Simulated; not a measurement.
Skutterudite CoSb3 was calculated with LDA (plane waves, PAW).

Settings: plane-wave cutoff 520 eV, 6×6×6 k mesh, Fermi–Dirac smearing 0.01 eV, no spin polarisation, scalar-relativistic PAW data made under PBE.

Shape and atoms are relaxed at each volume.

The direct gap at Γ against volume; x = 100 ln(V/22.144 Å³). One gap is withheld.

| V (Å³/atom) | x | gap (eV) |
|---|---|---|
| 21.258 | -4.08 | ? |
| 21.701 | -2.02 | 0.350 |
| 22.144 | 0.00 | 0.287 |
| 22.587 | 1.98 | 0.227 |
| 23.030 | 3.92 | 0.170 |

Problem. Fit a straight line to the rows shown, give the volume deformation potential and predict the withheld gap.

Solution. Means of the 4 rows: x̄ = 0.970, ȳ = 0.2585 eV. Σ(x − x̄)(y − ȳ) = -0.5941 and Σ(x − x̄)² = 19.604, so the slope is -0.0303 eV per unit of x, and dE_g/d ln V = -3.0 eV. At x = -4.08: 0.2585 + (-0.0303) × (-4.08 − (0.970)) = 0.412 eV. The run gives 0.418 eV, 0.006 eV above the line, as the curve bends the same way over all rows.

Measured, for comparison: band gap 0.63 eV (temperature not stated, not corrected to a static lattice; as tabulated in Kim et al. (2020), doi:10.1038/s41597-020-00723-8). Published measured gaps of CoSb3 scatter widely, so this one value is a weak test of the functional.

Spin–orbit coupling is not included; it would shift these gaps somewhat.

Note: the bulk modulus comes from volumes at which shape and atoms were relaxed.
